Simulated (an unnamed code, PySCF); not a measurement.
## Zinc-blende InP: properties by level of theory

Reference values: lattice constant a 5.858 Å (measured, static lattice: zero-point anharmonic expansion removed; as tabulated in Mejia-Rodriguez and Trickey (2018), arXiv:1807.09216); bulk modulus 72 GPa (measured, 0 K value with the zero-point phonon effect removed; as tabulated in Mejia-Rodriguez and Trickey (2018), arXiv:1807.09216); cohesive energy 3.47 eV/atom (measured, static lattice: zero-point vibration energy added, our sources range from 3.38 to 3.47; as tabulated in Mejia-Rodriguez and Trickey (2018), arXiv:1807.09216).

| level (code) | equilibrium lattice constant a (Å) | bulk modulus B0 (GPa) | cohesive energy (eV/atom) |
|---|---|---|---|
| PBEsol (unnamed code) | 5.878 | 66.8 | 3.53 |
| rVV10 (unnamed code) | 5.979 | 58.5 | 3.31 |
| PBE0 (unnamed code) | 5.895 | 70.7 | 3.16 |
| MP2 (PySCF) | 5.966 | 69.8 | 3.53 |

Differences from the reference values (errors of the level alone only where the reference is corrected to a static lattice):

| level | lattice constant a (%) | bulk modulus (%) |
|---|---|---|
| PBEsol | +0.34 | -7.2 |
| rVV10 | +2.07 | -18.8 |
| PBE0 | +0.63 | -1.8 |
| MP2 | +1.84 | -3.1 |

Nearest: lattice constant a, PBEsol; bulk modulus, not ranked (one source).

The unnamed code's density-functional and Hartree–Fock values are scalar-relativistic unless marked +SOC, with PAW data made under PBE.

The MP2 values are extrapolated from small k-meshes (up to 4×4×4) and finite Gaussian bases, with GTH pseudopotentials. They are uncertain by at least 0.02 Å, 3 % in the bulk modulus and about 0.16 eV/atom, pseudopotential and frozen-core errors not counted, so MP2's differences from the reference bulk modulus and cohesive energy aren't resolved. Its long lattice constant may come partly from the pseudopotentials and the uncorrelated core, and isn't a measure of MP2 alone.

Differences are worked out from the printed values.

Free atoms are spin-polarised, in the lowest state found; at levels without +SOC their spin–orbit coupling is left out.

The unnamed code is a quantum-chemistry and plane-wave program.
